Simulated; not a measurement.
# NH3+ (doublet): trial inputs and their diagnosis at distance N1–H2 = 2.744 Å

2 inputs are run for NH3+ (doublet) as typed; the log has to tell whether the result can be used and what must change.

The runs use an electronic-structure code, Gaussian basis; the settings change from run to run.

14 further runs of the same task are left out: 8 that didn't finish, 6 set aside as unsound or not needed.

### 1 The system

The geometry derives from a PBE0/def2-TZVP stationary point (not a proven minimum). One bond is set to the value named and the two fragments are kept rigid.

4 atoms, charge 1, spin multiplicity 2.

Atoms are counted from 1 here; the program's logs count them from 0.

Bond lengths: N1–H3 1.024 Å, N1–H4 1.024 Å. Angles: H3–N1–H4 120.0°.

### 2 Attempt 1

The input, in.yaml:

```yaml
crystal:
  periodic: [false, false, false]
  atoms:
    - {symbol: N, position_ang: [-0.101781, -0.001367, 0.000007]}
    - {symbol: H, position_ang: [2.641971, 0.035488, -0.000181]}
    - {symbol: H, position_ang: [-0.625704, 0.878579, -0.002755]}
    - {symbol: H, position_ang: [-0.601879, -0.895068, 0.002839]}
basis:
  gaussian: {orbitals: 6-31G}
total_charge: 1
magnetization: {spin_polarized: false, initial_magnetization: 1}
correlation: {method: sc_nevpt2, electrons: all, active_space: {window: {electrons: 3, orbitals: 3}, states: [{multiplicity: 2, irrep: E1u, weights: [1]}]}}
```

On the command line:

```
> dft run in.yaml --threads 1 --pin off --events-out ev --progress --plain --max-ram 2393MiB
```

Output:

```text
Functional definition: HF
  name "HF"
  cite "Fock, Z. Phys. 61, 126 (1930) doi:10.1007/BF01340294"
  parent pbe
  exchange = exact_x
  correlation = 0
the irreps are read with x along [0.000, 0.003, 1.000], y along [-0.013, 1.000, -0.003] and z along [-1.000, -0.013, 0.000] of the geometry given
335 factors; integrals over basis functions are off by at most 2.2e-7 eV
mean field evaluation 1: about -1508.7580 eV, gradient 4.0e1 eV
mean field evaluation 2: about -1508.7578 eV, gradient 4.0e1 eV
mean field evaluation 4: about -1511.9462 eV, gradient 1.3e1 eV
mean field evaluation 8: about -1512.4480 eV, gradient 1.4e1 eV
mean field evaluation 16: about -1512.9556 eV, gradient 4.0e-4 eV
mean field evaluation 32: about -1512.8553 eV, gradient 1.2e-1 eV
mean field -1512.95560942 eV, -55.6000931281 hartree, gradient 5.2e-6 eV, S^2 0.750000; 5 other end points of the search recorded, 0 dependent functions left out
reference -1512.95560942 eV, -55.6000931281 hartree; 5, 4 occupied and 10, 11 virtual orbitals, 335 factors
Error: the irrep E1u is not accepted for these orbitals, which take A1, B1, B2, A2, or 1 to 4
```

Run time: 0.12 s. Hardware: 1 thread of Arm Neoverse V1, shared host.

What is wrong: The run stopped with an error. The symmetry label isn't in the molecule's group. Fix: name an irrep that the log lists.

### 3 Attempt 2

The input, in.yaml:

```yaml
crystal:
  periodic: [false, false, false]
  atoms:
    - {symbol: N, position_ang: [-0.101781, -0.001367, 0.000007]}
    - {symbol: H, position_ang: [2.641971, 0.035488, -0.000181]}
    - {symbol: H, position_ang: [-0.625704, 0.878579, -0.002755]}
    - {symbol: H, position_ang: [-0.601879, -0.895068, 0.002839]}
basis:
  gaussian: {orbitals: 6-31G}
total_charge: 1
magnetization: {spin_polarized: false, initial_magnetization: 1}
hamiltonian: {xc: pbe}
correlation: {method: fic_mrcisd_q, electrons: outside_noble_gas, active_space: {window: {electrons: 3, orbitals: 3}}}
```

Same command.

Output:

```text
Error: invalid value for `correlation.active_space`: it starts from restricted Hartree–Fock orbitals; set hamiltonian.xc: hf without magnetization.spin_polarized
```

It took 0.03 s on 1 thread of Arm Neoverse V1, shared host.

Diagnosis: The run was refused. An active space is asked on a functional's orbitals. Fix: start from Hartree-Fock.

### 4 How the runs ended

```csv
attempt,level,ended,cause,time
1,"NEVPT2(3,3)/6-31G",stopped by an error,the symmetry label isn't in the molecule's group,0.12 s
2,"MRCISD+Q(3,3)/6-31G",refused,an active space is asked on a functional's orbitals,0.03 s
```

1 stopped by an error, 1 refused.
